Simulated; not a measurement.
# CH₂Li (doublet): wave-function methods side by side at scale of all distances = 1.721, 6-31G

Aim: climb from Hartree-Fock through coupled cluster and multireference methods for CH₂Li (doublet) at one geometry and basis, and see what each rung misses.

Computed with an electronic-structure code, Gaussian basis. Level: 6-31G, core rule «outside noble gas», up to 2 orbitals frozen.

Plan: UHF; CCSD(T) on ROHF; CCSD(T) on UHF; BCCD(T) on ROHF; CISD; CCSDT(Q) on ROHF; CCSDT(Q) on UHF; CISDTQ; CCSDTQ on ROHF; CASSCF and MRCISD+Q, 3 electrons in 3 orbitals; CASSCF and NEVPT2, 3 electrons in 3 orbitals; Full CI.

35 further runs of the same task are left out: 19 for a known fault of the program, 13 that didn't finish, 3 set aside as unsound or not needed.

## Step 1: The geometry

The geometry derives from a PBE0/def2-TZVP stationary point (not a proven minimum). All distances are scaled together.

4 atoms, charge 0, spin multiplicity 2.

Atoms are counted from 1 here; the program's logs count them from 0.

No contacts short enough for the rule that draws bonds.

In the tables R marks a restricted open-shell determinant and U an unrestricted one; 'pair' is the active space of 3 electrons in 3 orbitals; energies count from the table's Hartree-Fock row.

## Step 2: UHF

Input file in.yaml:

```yaml
crystal:
  periodic: [false, false, false]
  atoms:
    - {symbol: C, position_ang: [0.000000, 0.000000, 0.977546]}
    - {symbol: Li, position_ang: [0.000000, 0.000000, -2.307869]}
    - {symbol: H, position_ang: [0.000000, 1.507871, 2.122105]}
    - {symbol: H, position_ang: [0.000000, -1.507871, 2.122105]}
basis:
  gaussian: {orbitals: 6-31G}
magnetization: {spin_polarized: true, initial_magnetization: 1}
hamiltonian: {xc: hf}
output: {orbitals: {seedname: orbitals}}
```

On the command line:

```
> dft run in.yaml --threads 1 --pin off --events-out ev --progress --plain --max-ram 2393MiB
```

The log of the run:

```text
Functional definition: HF
  name "HF"
  cite "Fock, Z. Phys. 61, 126 (1930) doi:10.1007/BF01340294"
  parent pbe
  exchange = exact_x
  correlation = 0
317 factors; integrals over basis functions are off by at most 1.6e-4 eV
mean field evaluation 1: about -1253.5005 eV, gradient 5.5e0 eV
mean field evaluation 2: about -1253.5012 eV, gradient 5.5e0 eV
mean field evaluation 4: about -1254.0744 eV, gradient 1.5e0 eV
mean field evaluation 8: about -1254.0435 eV, gradient 4.2e-1 eV
mean field evaluation 16: about -1255.2886 eV, gradient 1.5e-3 eV
mean field evaluation 32: about -1255.0306 eV, gradient 1.4e0 eV
mean field evaluation 64: about -1255.2189 eV, gradient 4.5e-1 eV
mean field evaluation 96: about -1254.9562 eV, gradient 5.6e-1 eV
mean field evaluation 128: about -1254.5532 eV, gradient 8.0e-1 eV
mean field evaluation 160: about -1252.6914 eV, gradient 9.0e0 eV
mean field evaluation 192: about -1253.4024 eV, gradient 7.4e-1 eV
mean field evaluation 224: about -1254.0911 eV, gradient 9.4e-3 eV
mean field evaluation 256: about -1254.9479 eV, gradient 6.3e-1 eV
mean field evaluation 288: about -1253.4993 eV, gradient 2.9e-4 eV
mean field -1255.28856290 eV, -46.1310038214 hartree, gradient 2.2e-5 eV, S^2 2.042167; 13 other end points of the search recorded, 0 dependent functions left out
reference -1255.28856290 eV, -46.1310038214 hartree; 6, 5 occupied and 16, 17 virtual orbitals, 317 factors
Total energy: -1255.28856290 eV, -46.1310038214 hartree
```

Run time: 0.33 s. Hardware: 1 thread of Arm Neoverse V2, shared host.

From the report: ⟨S²⟩ of the determinant 2.042 (pure doublet: 0.75). The determinant is far from a pure spin state, so its energy mixes those of several spin states (harmless only where they are near-degenerate, as at dissociation).

## Step 3: CCSD(T) on ROHF

Changes to in.yaml since step 2:

```diff
@@ -9,4 +9,3 @@
   gaussian: {orbitals: 6-31G}
-magnetization: {spin_polarized: true, initial_magnetization: 1}
-hamiltonian: {xc: hf}
-output: {orbitals: {seedname: orbitals}}
+magnetization: {spin_polarized: false, initial_magnetization: 1}
+correlation: {method: ccsd_t, electrons: outside_noble_gas}
```

Launched as before.

The log of the run (excerpt; [...] marks lines left out):

```text
Functional definition: HF
  name "HF"
  cite "Fock, Z. Phys. 61, 126 (1930) doi:10.1007/BF01340294"
  parent pbe
[...]
317 factors; integrals over basis functions are off by at most 1.6e-4 eV
[...]
mean field -1253.98931374 eV, -46.0832572954 hartree, gradient 6.6e-6 eV, S^2 0.750000; 10 other end points of the search recorded, 0 dependent functions left out
[...]
determinant -1253.98931374 eV, -46.0832572954 hartree, with singles and doubles -1257.96919713 eV, -46.2295153123 hartree
determinant -1253.38387932 eV, -46.0610079911 hartree, with singles and doubles -1257.79178864 eV, -46.2229956708 hartree
determinant -1251.86157114 eV, -46.0050641973 hartree, with singles and doubles -1255.89616027 eV, -46.1533326129 hartree
determinant -1251.59116225 eV, -45.9951268536 hartree, with singles and doubles -1255.97194511 eV, -46.1561176545 hartree
[...]
determinant -1250.87576303 eV, -45.9688364173 hartree, with singles and doubles -1255.11998440 eV, -46.1248086758 hartree
determinant -1253.98931374 eV, -46.0832572954 hartree, with singles and doubles -1257.99083414 eV, -46.2303104580 hartree
determinant -1253.38387932 eV, -46.0610079911 hartree, with singles and doubles -1257.79301938 eV, -46.2230408996 hartree
[...]
unrestricted determinant -1255.28856290 eV, -46.1310038214 hartree, S^2 2.0422
2 core orbitals not correlated: weight in the atoms' cores, before any rotation towards them, 1.000 or more for the frozen orbitals, at most 0.000 for the correlated occupied ones
reference -1253.98931374 eV, -46.0832572954 hartree; 4, 3 occupied and 16, 17 virtual orbitals, 317 factors
second order -2.75106324 eV of doubles, -0.03019623 eV of singles
cycle   1  -4.00152570 eV  change   -5.3e-6 eV  update   6.2e-6
[...]
cycle   4  -4.00153893 eV  change   -8.5e-7 eV  update   1.8e-6
perturbative correction -0.23616703 eV, -0.0086789784 hartree
Total energy: -1258.22701971 eV, -46.2389901174 hartree
```

It took 1.1 s on 1 thread of Arm Neoverse V2, shared host.

From the report: correlation -4.2377 eV; T1 0.074; largest double amplitude 0.14.

## Step 4: CCSD(T) on UHF

Changes to in.yaml since step 3:

```diff
@@ -9,3 +9,3 @@
   gaussian: {orbitals: 6-31G}
-magnetization: {spin_polarized: false, initial_magnetization: 1}
+magnetization: {spin_polarized: true, initial_magnetization: 1}
 correlation: {method: ccsd_t, electrons: outside_noble_gas}
```

The command is unchanged.

The log of the run (excerpt; [...] marks lines left out):

```text
Functional definition: HF
  name "HF"
  cite "Fock, Z. Phys. 61, 126 (1930) doi:10.1007/BF01340294"
  parent pbe
[...]
317 factors; integrals over basis functions are off by at most 1.6e-4 eV
[...]
mean field -1255.28856290 eV, -46.1310038214 hartree, gradient 1.7e-6 eV, S^2 2.042167; 45 other end points of the search recorded, 0 dependent functions left out
determinant -1255.28856290 eV, -46.1310038214 hartree, with singles and doubles -1257.81232187 eV, -46.2237502531 hartree
determinant -1255.12101373 eV, -46.1248465030 hartree, with singles and doubles -1257.72768788 eV, -46.2206400113 hartree
determinant -1255.06030851 eV, -46.1226156274 hartree, with singles and doubles -1257.59635827 eV, -46.2158137371 hartree
determinant -1254.95992389 eV, -46.1189265605 hartree, with singles and doubles -1257.57948908 eV, -46.2151938058 hartree
[...]
determinant -1254.63393075 eV, -46.1069465335 hartree, with singles and doubles -1257.83300825 eV, -46.2245104635 hartree
determinant -1254.63393075 eV, -46.1069465335 hartree, with singles and doubles -1257.98710399 eV, -46.2301733775 hartree
determinant -1254.09111677 eV, -46.0869984878 hartree, with singles and doubles -1257.95474162 eV, -46.2289840822 hartree
2 core orbitals not correlated: weight in the atoms' cores, before any rotation towards them, 1.000 or more for the frozen orbitals, at most 0.000 for the correlated occupied ones
reference -1255.28856290 eV, -46.1310038214 hartree; 4, 3 occupied and 16, 17 virtual orbitals, 317 factors
second order -1.39409270 eV of doubles, -0.00000000 eV of singles
cycle   1  -2.65210806 eV  change    3.2e-6 eV  update   4.1e-6
[...]
cycle   5  -2.65209124 eV  change    2.2e-6 eV  update   9.3e-7
perturbative correction -0.15872550 eV, -0.0058330546 hartree
WARN: the results are in doubt because among natural orbitals full CI differs from the method by -0.146 eV
Total energy: -1258.09937964 eV, -46.2342994312 hartree
In doubt: among natural orbitals full CI differs from the method by -0.146 eV
```

It took 12 s on 1 thread of Arm Neoverse V2, shared host.

From the report: ⟨S²⟩ of the determinant 2.042 (pure doublet: 0.75); correlation -2.8108 eV; T1 0.132; largest double amplitude 0.15. The determinant is far from a pure spin state, so its energy mixes those of several spin states (harmless only where they are near-degenerate, as at dissociation). The program marks this result as in doubt; its last lines say why.

## Step 5: BCCD(T) on ROHF

Changes to in.yaml since step 4:

```diff
@@ -9,3 +9,3 @@
   gaussian: {orbitals: 6-31G}
-magnetization: {spin_polarized: true, initial_magnetization: 1}
-correlation: {method: ccsd_t, electrons: outside_noble_gas}
+magnetization: {spin_polarized: false, initial_magnetization: 1}
+correlation: {method: bccd_t, electrons: outside_noble_gas}
```

Launched as before.

The log of the run (excerpt; [...] marks lines left out):

```text
Functional definition: HF
  name "HF"
  cite "Fock, Z. Phys. 61, 126 (1930) doi:10.1007/BF01340294"
  parent pbe
[...]
317 factors; integrals over basis functions are off by at most 1.6e-4 eV
[...]
mean field -1253.98931374 eV, -46.0832572954 hartree, gradient 6.6e-6 eV, S^2 0.750000; 10 other end points of the search recorded, 0 dependent functions left out
[...]
determinant -1253.98931374 eV, -46.0832572954 hartree, with singles and doubles -1257.96919713 eV, -46.2295153123 hartree
determinant -1253.38387932 eV, -46.0610079911 hartree, with singles and doubles -1257.79178864 eV, -46.2229956708 hartree
determinant -1251.86157114 eV, -46.0050641973 hartree, with singles and doubles -1255.89616027 eV, -46.1533326129 hartree
determinant -1251.59116225 eV, -45.9951268536 hartree, with singles and doubles -1255.97194511 eV, -46.1561176545 hartree
[...]
determinant -1250.87576303 eV, -45.9688364173 hartree, with singles and doubles -1255.11998440 eV, -46.1248086758 hartree
determinant -1253.98931374 eV, -46.0832572954 hartree, with singles and doubles -1257.99083414 eV, -46.2303104580 hartree
determinant -1253.38387932 eV, -46.0610079911 hartree, with singles and doubles -1257.79301938 eV, -46.2230408996 hartree
[...]
unrestricted determinant -1255.28856290 eV, -46.1310038214 hartree, S^2 2.0422
2 core orbitals not correlated: weight in the atoms' cores, before any rotation towards them, 1.000 or more for the frozen orbitals, at most 0.000 for the correlated occupied ones
reference -1253.98931374 eV, -46.0832572954 hartree; 4, 3 occupied and 16, 17 virtual orbitals, 317 factors
second order -2.75106324 eV of doubles, -0.03019623 eV of singles
cycle   1  -3.98248701 eV  change    1.9e-2 eV  update   3.7e-2
[...]
cycle  21  -3.97816479 eV  change   -2.6e-6 eV  update   5.1e-6
perturbative correction -0.24094797 eV, -0.0088546746 hartree
Total energy: -1258.20842650 eV, -46.2383068296 hartree
```

Run time: 1.3 s. Hardware: 1 thread of Arm Neoverse V2, shared host.

From the report: correlation -4.2191 eV; largest double amplitude 0.13.

## Step 6: CISD

Changes to in.yaml since step 5:

```diff
@@ -10,2 +10,2 @@
 magnetization: {spin_polarized: false, initial_magnetization: 1}
-correlation: {method: bccd_t, electrons: outside_noble_gas}
+correlation: {active_space: {ras: {orbitals: [3, 1, 16], electrons: 7, max_holes: 2, max_particles: 2}, fixed_orbitals: true}}
```

Same command.

The log of the run:

```text
Functional definition: HF
  name "HF"
  cite "Fock, Z. Phys. 61, 126 (1930) doi:10.1007/BF01340294"
  parent pbe
  exchange = exact_x
  correlation = 0
317 factors; integrals over basis functions are off by at most 1.6e-4 eV
mean field evaluation 1: about -1253.4435 eV, gradient 7.2e0 eV
mean field evaluation 2: about -1253.4442 eV, gradient 7.2e0 eV
mean field evaluation 4: about -1252.1167 eV, gradient 1.5e1 eV
mean field evaluation 8: about -1253.9893 eV, gradient 4.6e-2 eV
mean field evaluation 16: about -1253.3785 eV, gradient 2.9e-1 eV
mean field evaluation 32: about -1248.6982 eV, gradient 2.3e1 eV
mean field evaluation 64: about -1253.2349 eV, gradient 3.2e0 eV
mean field -1253.98931374 eV, -46.0832572954 hartree, gradient 6.6e-6 eV, S^2 0.750000; 7 other end points of the search recorded, 0 dependent functions left out
reference -1253.98931374 eV, -46.0832572954 hartree; 6, 5 occupied and 16, 17 virtual orbitals, 317 factors
state -1257.61694555 eV, -46.2165703054 hartree
Total energy: -1257.61694555 eV, -46.2165703054 hartree
```

Run time: 0.6 s. Hardware: 1 thread of Arm Neoverse V2, shared host.

From the report: 1,949 determinants.

## Step 7: CCSDT(Q) on ROHF

Changes to in.yaml since step 6:

```diff
@@ -10,2 +10,2 @@
 magnetization: {spin_polarized: false, initial_magnetization: 1}
-correlation: {active_space: {ras: {orbitals: [3, 1, 16], electrons: 7, max_holes: 2, max_particles: 2}, fixed_orbitals: true}}
+correlation: {method: ccsdt_q, electrons: outside_noble_gas}
```

The command is unchanged.

The log of the run (excerpt; [...] marks lines left out):

```text
Functional definition: HF
  name "HF"
  cite "Fock, Z. Phys. 61, 126 (1930) doi:10.1007/BF01340294"
  parent pbe
[...]
496 factors; integrals over basis functions are off by at most 2.0e-7 eV
[...]
mean field -1253.98936323 eV, -46.0832591141 hartree, gradient 6.6e-6 eV, S^2 0.750000; 10 other end points of the search recorded, 0 dependent functions left out
[...]
determinant -1253.98936323 eV, -46.0832591141 hartree, with singles and doubles -1257.96922301 eV, -46.2295162634 hartree
determinant -1253.38388846 eV, -46.0610083268 hartree, with singles and doubles -1257.79177570 eV, -46.2229951951 hartree
determinant -1251.86163390 eV, -46.0050665037 hartree, with singles and doubles -1255.89620825 eV, -46.1533343763 hartree
determinant -1251.59119356 eV, -45.9951280043 hartree, with singles and doubles -1255.97194843 eV, -46.1561177765 hartree
[...]
determinant -1250.87585364 eV, -45.9688397471 hartree, with singles and doubles -1255.12005388 eV, -46.1248112290 hartree
determinant -1253.98936323 eV, -46.0832591141 hartree, with singles and doubles -1257.99085707 eV, -46.2303113005 hartree
determinant -1253.38388846 eV, -46.0610083268 hartree, with singles and doubles -1257.79300678 eV, -46.2230404366 hartree
unrestricted determinant -1255.28860338 eV, -46.1310053091 hartree, S^2 2.0422
2 core orbitals not correlated: weight in the atoms' cores, before any rotation towards them, 1.000 or more for the frozen orbitals, at most 0.000 for the correlated occupied ones
reference -1253.98936323 eV, -46.0832591141 hartree; 4, 3 occupied and 16, 17 virtual orbitals, 496 factors
second order -2.75109180 eV of doubles, -0.03019497 eV of singles
cycle   1  -3.25748495 eV  change   -4.7e-1 eV  update   1.4e-1
[...]
cycle  36  -4.28730964 eV  change    4.9e-8 eV  update   5.0e-7
perturbative correction -0.01540474 eV, -0.0005661138 hartree
Total energy: -1258.29207761 eV, -46.2413809511 hartree
```

Wall time 3.7 s (1 thread of Arm Neoverse V2, shared host).

From the report: correlation -4.3027 eV; T1 0.082; largest double amplitude 0.15.

## Step 8: CCSDT(Q) on UHF

Changes to in.yaml since step 7:

```diff
@@ -9,3 +9,3 @@
   gaussian: {orbitals: 6-31G}
-magnetization: {spin_polarized: false, initial_magnetization: 1}
+magnetization: {spin_polarized: true, initial_magnetization: 1}
 correlation: {method: ccsdt_q, electrons: outside_noble_gas}
```

Same command.

The log of the run (excerpt; [...] marks lines left out):

```text
Functional definition: HF
  name "HF"
  cite "Fock, Z. Phys. 61, 126 (1930) doi:10.1007/BF01340294"
  parent pbe
[...]
496 factors; integrals over basis functions are off by at most 2.0e-7 eV
[...]
mean field -1255.28860338 eV, -46.1310053091 hartree, gradient 1.7e-6 eV, S^2 2.042172; 45 other end points of the search recorded, 0 dependent functions left out
determinant -1255.28860338 eV, -46.1310053091 hartree, with singles and doubles -1257.81233829 eV, -46.2237508563 hartree
determinant -1255.12109358 eV, -46.1248494376 hartree, with singles and doubles -1257.72770388 eV, -46.2206405992 hartree
determinant -1255.06034038 eV, -46.1226167985 hartree, with singles and doubles -1257.59634736 eV, -46.2158133360 hartree
determinant -1254.95995457 eV, -46.1189276879 hartree, with singles and doubles -1257.57948311 eV, -46.2151935863 hartree
[...]
determinant -1251.84558555 eV, -46.0044767376 hartree, with singles and doubles -1255.29995249 eV, -46.1314223812 hartree
determinant -1254.63398111 eV, -46.1069483845 hartree, with singles and doubles -1257.83301861 eV, -46.2245108440 hartree
determinant -1254.63398111 eV, -46.1069483845 hartree, with singles and doubles -1257.98712727 eV, -46.2301742329 hartree
determinant -1254.09116551 eV, -46.0870002791 hartree, with singles and doubles -1257.95476346 eV, -46.2289848847 hartree
2 core orbitals not correlated: weight in the atoms' cores, before any rotation towards them, 1.000 or more for the frozen orbitals, at most 0.000 for the correlated occupied ones
reference -1255.28860338 eV, -46.1310053091 hartree; 4, 3 occupied and 16, 17 virtual orbitals, 496 factors
second order -1.39409193 eV of doubles, -0.00000000 eV of singles
cycle   1  -1.70548855 eV  change   -3.1e-1 eV  update   8.6e-2
[...]
cycle  50  -2.95983372 eV  change   -2.9e-7 eV  update   1.8e-7
perturbative correction -0.02960357 eV, -0.0010879112 hartree
Total energy: -1258.27804067 eV, -46.2408651033 hartree
```

Wall time 18 s (1 thread of Arm Neoverse V2, shared host).

From the report: ⟨S²⟩ of the determinant 2.042 (pure doublet: 0.75); correlation -2.9894 eV; T1 0.164; largest double amplitude 0.17. The determinant is far from a pure spin state, so its energy mixes those of several spin states (harmless only where they are near-degenerate, as at dissociation).

## Step 9: CISDTQ

Changes to in.yaml since step 8:

```diff
@@ -9,3 +9,3 @@
   gaussian: {orbitals: 6-31G}
-magnetization: {spin_polarized: true, initial_magnetization: 1}
-correlation: {method: ccsdt_q, electrons: outside_noble_gas}
+magnetization: {spin_polarized: false, initial_magnetization: 1}
+correlation: {active_space: {ras: {orbitals: [3, 1, 16], electrons: 7, max_holes: 4, max_particles: 4}, fixed_orbitals: true}}
```

Launched as before.

The log of the run:

```text
Functional definition: HF
  name "HF"
  cite "Fock, Z. Phys. 61, 126 (1930) doi:10.1007/BF01340294"
  parent pbe
  exchange = exact_x
  correlation = 0
317 factors; integrals over basis functions are off by at most 1.6e-4 eV
mean field evaluation 1: about -1253.4435 eV, gradient 7.2e0 eV
mean field evaluation 2: about -1253.4442 eV, gradient 7.2e0 eV
mean field evaluation 4: about -1252.1167 eV, gradient 1.5e1 eV
mean field evaluation 8: about -1253.9893 eV, gradient 4.6e-2 eV
mean field evaluation 16: about -1253.3785 eV, gradient 2.9e-1 eV
mean field evaluation 32: about -1248.6982 eV, gradient 2.3e1 eV
mean field evaluation 64: about -1253.2349 eV, gradient 3.2e0 eV
mean field -1253.98931374 eV, -46.0832572954 hartree, gradient 6.6e-6 eV, S^2 0.750000; 7 other end points of the search recorded, 0 dependent functions left out
reference -1253.98931374 eV, -46.0832572954 hartree; 6, 5 occupied and 16, 17 virtual orbitals, 317 factors
state -1258.25275025 eV, -46.2399356974 hartree
Total energy: -1258.25275025 eV, -46.2399356974 hartree
```

Wall time 6.5 s (1 thread of Arm Neoverse V2, shared host).

From the report: 166,270 determinants.

## Step 10: CCSDTQ on ROHF

Changes to in.yaml since step 9:

```diff
@@ -10,2 +10,2 @@
 magnetization: {spin_polarized: false, initial_magnetization: 1}
-correlation: {active_space: {ras: {orbitals: [3, 1, 16], electrons: 7, max_holes: 4, max_particles: 4}, fixed_orbitals: true}}
+correlation: {method: ccsdtq, electrons: outside_noble_gas}
```

Launched as before.

The log of the run (excerpt; [...] marks lines left out):

```text
Functional definition: HF
  name "HF"
  cite "Fock, Z. Phys. 61, 126 (1930) doi:10.1007/BF01340294"
  parent pbe
[...]
496 factors; integrals over basis functions are off by at most 2.0e-7 eV
[...]
mean field -1253.98936323 eV, -46.0832591141 hartree, gradient 6.6e-6 eV, S^2 0.750000; 10 other end points of the search recorded, 0 dependent functions left out
[...]
determinant -1253.98936323 eV, -46.0832591141 hartree, with singles and doubles -1257.96922301 eV, -46.2295162634 hartree
determinant -1253.38388846 eV, -46.0610083268 hartree, with singles and doubles -1257.79177570 eV, -46.2229951951 hartree
determinant -1251.86163390 eV, -46.0050665037 hartree, with singles and doubles -1255.89620825 eV, -46.1533343763 hartree
determinant -1251.59119356 eV, -45.9951280043 hartree, with singles and doubles -1255.97194843 eV, -46.1561177765 hartree
determinant -1251.25276096 eV, -45.9826908356 hartree, with singles and doubles -1255.73017880 eV, -46.1472329065 hartree
determinant -1250.87585364 eV, -45.9688397471 hartree, with singles and doubles -1255.12005388 eV, -46.1248112290 hartree
determinant -1253.98936323 eV, -46.0832591141 hartree, with singles and doubles -1257.99085707 eV, -46.2303113005 hartree
determinant -1253.38388846 eV, -46.0610083268 hartree, with singles and doubles -1257.79300678 eV, -46.2230404366 hartree
unrestricted determinant -1255.28860338 eV, -46.1310053091 hartree, S^2 2.0422
2 core orbitals not correlated: weight in the atoms' cores, before any rotation towards them, 1.000 or more for the frozen orbitals, at most 0.000 for the correlated occupied ones
reference -1253.98936323 eV, -46.0832591141 hartree; 4, 3 occupied and 16, 17 virtual orbitals, 496 factors
second order -2.75109180 eV of doubles, -0.03019497 eV of singles
cycle   1  -3.25748495 eV  change   -4.7e-1 eV  update   1.4e-1
[...]
cycle  45  -4.30495765 eV  change    5.6e-8 eV  update   7.1e-7
Total energy: -1258.29432088 eV, -46.2414633899 hartree
```

Wall time 30 s (1 thread of Arm Neoverse V2, shared host).

From the report: correlation -4.3050 eV; T1 0.085; largest double amplitude 0.15.

[end of part 1 of 2]
